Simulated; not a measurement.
We consider PbCl2 (Pnma, No. 62), described by r²SCAN+rVV10 (PAW).

Run with plane-wave cutoff 560 eV, 8×6×4 k mesh (along the axes of the cell as run), Fermi–Dirac smearing 0.01 eV, scalar-relativistic PAW data made under PBE.

Cell (relaxed at this level):

```xyz
12
Lattice="4.5224 0.0000 0.0000 0.0000 7.5621 0.0000 0.0000 0.0000 9.0477" Properties=species:S:1:pos:R:3 pbc="T T T"
Pb     1.1306     5.5836     5.3989
Pb     1.1306     1.8025     8.1727
Pb     3.3918     1.9785     3.6488
Pb     3.3918     5.7596     0.8750
Cl     1.1306     4.8567     8.3681
Cl     1.1306     1.0756     5.2034
Cl     3.3918     2.7054     0.6796
Cl     3.3918     6.4865     3.8443
Cl     1.1306     3.9385     3.0589
Cl     1.1306     0.1575     1.4650
Cl     3.3918     3.6236     5.9888
Cl     3.3918     7.4046     7.5827
```

### Question
Predict the bulk modulus, band gap, smallest direct gap on the k points sampled and direct gap at Γ.

### Answer

- bulk modulus = 33.0 GPa
- band gap = 4.25 eV
- smallest direct gap on the k points sampled = 4.43 eV
- direct gap at Γ = 4.61 eV

Measured, for comparison: band gap 4.86 eV (temperature not stated, not corrected to a static lattice; as tabulated in Jishi et al. (2016), arXiv:1606.03425).

Note: the bulk modulus comes from volumes at which shape and atoms were relaxed.

Spin–orbit coupling is not included; with these elements it can move the gap by several tenths of an eV or more.

The computed numbers hold no vibrational or temperature effects.

Cost on a shared machine: very roughly 100 core-minutes.
